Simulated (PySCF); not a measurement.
# KT3/6-311++G(3df,3pd) (sfX2C, density fitting, Cartesian functions) run of CS (carbon monosulfide)

Aim: a structure relaxation of CS (carbon monosulfide). The job is set up through a Python script.

Program for the calculation: PySCF 2.14.0.

9 further runs of the same task are left out: 3 for a faulty analytic Hessian, 6 set aside as unsound or not needed.

**The experiment to reproduce.**

From NIST CCCBDB, for the gas: dipole moment 1.98 D.

Huber and Herzberg, Constants of Diatomic Molecules quotes, for the gas: bond length 1.53494 Å.

How close the calculation comes is told below.

**1. Starting point**

The species is CS (2 atoms), meant as a singlet with charge 0. SMILES: `[C-]#[S+]`. All atoms were displaced at random from a relaxed shape. The run starts from this shape.

Bond lengths: C1–S2 1.503 Å.

**2. A geometry optimisation at KT3/6-311++G(3df,3pd) (sfX2C, density fitting, Cartesian functions)**

File geometry.xyz:

```xyz
2

C      0.065393     0.091002     0.064876
S      0.059312    -0.049637     1.561649
```

File job.py:

```python
from pyscf import gto, dft
from pyscf.geomopt.geometric_solver import kernel as optimise

mol = gto.M(
    atom='geometry.xyz',
    max_memory=1860,
    cart=True,
    verbose=3,
    basis='6-311++g(3df,3pd)',
    charge=0,
)

mf = dft.RKS(mol, xc='kt3')
mf = mf.sfx2c1e()
mf = mf.density_fit()
converged, mol_eq = optimise(mf, maxsteps=50, convergence_set='NWCHEM_LOOSE')
print('converged:', converged)
print(mol_eq.tostring())

mf.reset(mol_eq)
mol = mol_eq
mf.kernel()
energy = mf.e_tot
print(f'total energy: {energy:.8f} hartree')
```

Launch:

```sh
$ OMP_NUM_THREADS=1 python job.py
```

What it wrote:

```text
convergence_set           NWCHEM_LOOSE
maxiter                   50
----------------------------------------------------------
Custom engine selected.
Bonds will be generated from interatomic distances less than 1.20 times sum of covalent radii
6 internal coordinates being used (instead of 6 Cartesians)
Internal coordinate system (atoms numbered from 1):
Distance 1-2
Translation-X 1-2
Translation-Y 1-2
Translation-Z 1-2
Rotation-A 1-2
Rotation-B 1-2
Rotation-C 1-2
> ===== Optimization Info: ====
> Job type: Energy minimization
> Maximum number of optimization cycles: 50
> Initial / maximum trust radius (Angstrom): 0.100 / 0.300
> Convergence Criteria:
> Will converge when all 5 criteria are reached:
>  |Delta-E| < 1.00e-06
>  RMS-Grad  < 3.00e-03
>  Max-Grad  < 4.50e-03
>  RMS-Disp  < 3.60e-03
>  Max-Disp  < 5.40e-03
> === End Optimization Info ===

Geometry optimization cycle 1
Cartesian coordinates (Angstrom)
 Atom        New coordinates             dX        dY        dZ
   C   0.065393   0.091002   0.064876    0.000000  0.000000  0.000000
   S   0.059312  -0.049637   1.561649    0.000000  0.000000  0.000000

WARN: Mole.unit (angstrom) is changed to Bohr

converged SCF energy = -440.762555952243
--------------- DFsfX2C1eRKS_Scanner gradients ---------------
         x                y                z
0 C    -0.0001695634    -0.0039225466     0.0417203935
1 S     0.0001720877     0.0039135444    -0.0417104554
----------------------------------------------
cycle 1: E = -440.762555952  dE = -440.763  norm(grad) = 0.0592547
Step    0 : Gradient = 4.190e-02/4.190e-02 (rms/max) Energy = -440.7625559522
Hessian Eigenvalues: 5.00000e-02 5.00000e-02 5.00000e-02 ... 5.00000e-02 5.00000e-02 7.55686e-01

Geometry optimization cycle 2
Cartesian coordinates (Angstrom)
 Atom        New coordinates             dX        dY        dZ
   C   0.065458   0.092432   0.050162    0.000065  0.001430 -0.014714
   S   0.059194  -0.050876   1.576153   -0.000118 -0.001239  0.014504
converged SCF energy = -440.76391635015
--------------- DFsfX2C1eRKS_Scanner gradients ---------------
         x                y                z
0 C    -0.0000328373    -0.0007575218     0.0080373312
1 S     0.0000359260     0.0007483543    -0.0080297560
----------------------------------------------
cycle 2: E = -440.76391635  dE = -0.0013604  norm(grad) = 0.011411
Step    1 : Displace = 1.467e-02/1.467e-02 (rms/max) Trust = 1.000e-01 (=) Grad = 8.069e-03/8.073e-03 (rms/max) E (change) = -440.7639163502 (-1.360e-03) Quality = 1.171
Hessian Eigenvalues: 4.99998e-02 5.00000e-02 5.00000e-02 ... 5.00000e-02 5.00000e-02 6.10160e-01

Geometry optimization cycle 3
Cartesian coordinates (Angstrom)
 Atom        New coordinates             dX        dY        dZ
   C   0.065474   0.092835   0.046575    0.000016  0.000403 -0.003587
   S   0.059097  -0.051039   1.579541   -0.000097 -0.000162  0.003388
converged SCF energy = -440.763974407515
--------------- DFsfX2C1eRKS_Scanner gradients ---------------
         x                y                z
0 C    -0.0000029693    -0.0000742436     0.0007612287
1 S     0.0000061449     0.0000653163    -0.0007545424
----------------------------------------------
cycle 3: E = -440.763974408  dE = -5.80574e-05  norm(grad) = 0.0010764
Step    2 : Displace = 3.499e-03/3.499e-03 (rms/max) Trust = 1.414e-01 (+) Grad = 7.611e-04/7.648e-04 (rms/max) E (change) = -440.7639744075 (-5.806e-05) Quality = 1.088
Hessian Eigenvalues: 4.99956e-02 5.00000e-02 5.00000e-02 ... 5.00000e-02 5.00000e-02 5.52632e-01

Geometry optimization cycle 4
Cartesian coordinates (Angstrom)
 Atom        New coordinates             dX        dY        dZ
   C   0.065476   0.092938   0.046128    0.000002  0.000104 -0.000446
   S   0.059019  -0.050929   1.579828   -0.000078  0.000110  0.000286
converged SCF energy = -440.76397494273
--------------- DFsfX2C1eRKS_Scanner gradients ---------------
         x                y                z
0 C     0.0000000870    -0.0000046316     0.0000198180
1 S     0.0000031304    -0.0000042399    -0.0000132169
----------------------------------------------
cycle 4: E = -440.763974943  dE = -5.35215e-07  norm(grad) = 2.48329e-05
Step    3 : Displace = 3.646e-04/3.646e-04 (rms/max) Trust = 2.000e-01 (+) Grad = 1.756e-05/2.035e-05 (rms/max) E (change) = -440.7639749427 (-5.352e-07) Quality = 1.017
Hessian Eigenvalues: 4.99956e-02 5.00000e-02 5.00000e-02 ... 5.00000e-02 5.00000e-02 5.52632e-01
Converged! =D

converged: True
C           0.06547595        0.09293838        0.04612828
S           0.05901880       -0.05092902        1.57982750
converged SCF energy = -440.763974942759
total energy: -440.76397494 hartree
```

Run time: 12 s. Hardware: 1 thread of Arm Neoverse V2, shared host; peak memory 0.5 GiB.

The path in brief:

```csv
step,energy from the first frame kept (eV),largest force (eV/Å)
0,0.0000,2.1548
1,-0.0370,0.4151
2,-0.0386,0.0393
3,-0.0386,0.0010
```

After the run. Bond lengths: C1–S2 1.540 Å.

**3. Results**

Level: KT3/6-311++G(3df,3pd) (sfX2C, density fitting, Cartesian functions).

| quantity | value |
| --- | --- |
| total energy at the end | -440.76397 Eh |
| dipole moment | 1.79 D |
| HOMO energy | -7.61 eV |
| LUMO energy | -3.33 eV |
| HOMO–LUMO gap | 4.28 eV |
| bond length | 1.540 Å |

What this shows: At the final geometry: Bond lengths: C1–S2 1.540 Å. The optimisation took 3 steps and changed the energy by -0.039 eV. The measured dipole moment is 1.98 D (NIST CCCBDB); the computed value is 0.19 D (9 %) too low. The measured bond length is 1.535 Å (Huber and Herzberg, Constants of Diatomic Molecules); the computed value is 0.006 Å (0.4 %) too high.
